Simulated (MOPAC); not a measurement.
Input for MOPAC: AM1 on BeH, 2S+1 = 2, a point of a bond scan (R = 1.617 Å).

```
AM1 1SCF PRECISE CHARGE=0 UHF MS=0.5 THREADS=1
BeH

Be    -0.00000000 1    -0.00000000 1    -0.26948438 1
H      0.00000000 1     0.00000000 1     1.34742190 1
```

Program output:

```
*******************************************************************************
 **                                                                           **
 **                              MOPAC v23.2.5                                **
 **                                                                           **
 *******************************************************************************
 ** MOPAC's Digital Object Identifier: https://doi.org/10.5281/zenodo.6511958 **
 **                                                                           **
 ** Please cite the open-source release paper for use of this MOPAC version:  **
 ** J. E. Moussa and J. J. P. Stewart (2026)                                  **
 ** MOPAC: An open-source semiempirical molecular orbital program             **
 ** J. Open Source Softw., 11(119), 8025, https://doi.org/10.21105/joss.08025 **
 *******************************************************************************

                              AM1 CALCULATION RESULTS

 *******************************************************************************
 *  AM1        - The AM1 Hamiltonian to be used
 *  UHF        - UNRESTRICTED HARTREE-FOCK CALCULATION
 *
 *
 *
 *                 CHARGE ON SYSTEM = 0
 *
 *
 *
 *  MS=        - IN MECI, MAGNETIC COMPONENT OF SPIN =  0.5
 *  PRECISE    - TIGHTER CRITERIA TO BE USED
 *  1SCF       - DO 1 SCF AND THEN STOP
 *  THREADS=1  - MULTI-THREADING NOT USED
 *  T=         - A TIME OF 172800.0 SECONDS REQUESTED
 *  DUMP=N     - RESTART FILE WRITTEN EVERY 7200.0 SECONDS REQUESTED
 *******************************************************************************
AM1 1SCF PRECISE CHARGE=0 UHF MS=0.5 THREADS=1
 BeH

   ATOM   CHEMICAL          X               Y               Z
  NUMBER   SYMBOL      (ANGSTROMS)     (ANGSTROMS)     (ANGSTROMS)

     1      Be         -0.00000000  *  -0.00000000  *  -0.26948438  *
     2       H          0.00000000  *   0.00000000  *   1.34742190  *



          CARTESIAN COORDINATES

    NO.       ATOM           X           Y           Z

     1        Be         -0.0000     -0.0000     -0.2695
     2         H          0.0000      0.0000      1.3474

  H: (AM1): M.J.S. DEWAR ET AL, J. AM. CHEM. SOC. 107 3902-3909 (1985)
 Be: (AM1): J. J. P. STEWART, J. MOL. MOD., 10, 155-164 (2004)

           Empirical Formula: H Be  =     2 atoms



      MOLECULAR POINT GROUP   :   C*v


          UHF CALCULATION, NO. OF ALPHA ELECTRONS =    2
                           NO. OF BETA  ELECTRONS =    1

 -------------------------------------------------------------------------------
 AM1 1SCF PRECISE CHARGE=0 UHF MS=0.5 THREADS=1
 BeH



     1SCF WAS SPECIFIED, SO BFGS WAS NOT USED
     SCF FIELD WAS ACHIEVED


                              AM1 CALCULATION
                                                       MOPAC v23.2.5 Linux




          FINAL HEAT OF FORMATION =         73.56411 KCAL/MOL =     307.79225 KJ/MOL


          COSMO AREA              =         63.01 SQUARE ANGSTROMS
          COSMO VOLUME            =         46.30 CUBIC ANGSTROMS

          IONIZATION POTENTIAL    =          9.597873 EV
          ALPHA SOMO LUMO (EV)    =         -9.598  1.116
          BETA  SOMO LUMO (EV)    =        -13.372 -1.929
          NO. OF ALPHA ELECTRONS  =          2
          NO. OF BETA  ELECTRONS  =          1
          MOLECULAR WEIGHT        =         10.0201         POINT GROUP:  C*v

          MOLECULAR DIMENSIONS (Angstroms)

            Atom       Atom       Distance
            H     2   Be     1     1.61691
            H     2   Be     1     0.00000
           Be     1    H     2     0.00000


          SCF CALCULATIONS        =          1





   ATOM   CHEMICAL          X               Y               Z
  NUMBER   SYMBOL      (ANGSTROMS)     (ANGSTROMS)     (ANGSTROMS)

     1      Be         -0.00000000  *  -0.00000000  *  -0.26948438  *
     2       H          0.00000000  *   0.00000000  *   1.34742190  *

                             CARTESIAN COORDINATES

   1   Be       -0.000000000    -0.000000000    -0.269484380
   2    H        0.000000000     0.000000000     1.347421900


           Empirical Formula: H Be  =     2 atoms



      MOLECULAR POINT GROUP   :   C*v


          ALPHA EIGENVALUES
 -13.50492  -9.59787   1.11634   7.50438   7.50438


           BETA EIGENVALUES
 -13.37158  -1.92934   2.05011   6.89980   6.89980


              NET ATOMIC CHARGES AND DIPOLE CONTRIBUTIONS

  ATOM NO.   TYPE          CHARGE      No. of ELECS.   s-Pop       p-Pop
    1         Be          -0.140578        2.1406     0.60453     1.53605
    2          H           0.140578        0.8594     0.85942
 DIPOLE           X         Y         Z       TOTAL
 POINT-CHG.     0.000     0.000     1.092     1.092
 HYBRID        -0.000    -0.000     0.054     0.054
 SUM           -0.000    -0.000     1.146     1.146


          ATOMIC ORBITAL ELECTRON POPULATIONS

     Atom    s        px        py        pz
    1 Be   0.60453   0.00000   0.00000   1.53605
    2  H   0.85942


                    (SZ)    =    0.500000
                    (S**2)  =    0.807345


          ATOMIC ORBITAL SPIN POPULATIONS

    Atom   Total    s     px     py     pz
         Atomic
    1 Be  0.5927  0.409  0.000  0.000  0.184
    2  H  0.4073  0.407

 **********************
 *                    *
 * JOB ENDED NORMALLY *
 *                    *
 **********************




 == MOPAC DONE ==
```

The run finished.

Cost: about 0.020 core-seconds (a rough figure).
